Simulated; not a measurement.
With the unnamed program at the PBE level (PAW), Al in the fcc (Cu type) structure (Fm-3m) relaxes to a = 4.040 Å. Al has 12 nearest neighbours from 2.86 Å (cuboctahedral).

Electronic character: metallic (no gap).

The bulk modulus is 77.8 GPa. The relaxed-ion elastic constants in GPa are C11 = 114, C12 = 59.9, C44 = 37.2. The elastic constants imply a Debye temperature near 455 K.

Measured, for comparison: a (Å) 4.018 [static lattice; 0 K; as given in Daniel Mejia-Rodriguez, S. B. Trickey, Physical review. B. (2018), arXiv:1807.09216] against 4.040; B₀ (GPa) 80.8 [static lattice; 0 K; as given in H. Levämäki, M. P. J. Punkkinen, K. Kokko et al., Physical Review B (2014), arXiv:1402.3671] against 77.8; C11 (GPa) 114 [0 K or low temperature; 0 K; as given in Changle Li, Song Lu, Levente Vitos, Scripta Materialia (2021), arXiv:2102.01972] against 114. The calculation is for a static lattice.

The cell was relaxed with PBE under the symmetry of its start. As this level gives no gap, shear constants depend on the k-mesh and smearing (Fermi–Dirac, 0.1 eV here).

Potentials: the earlier of the program's two PAW sets.
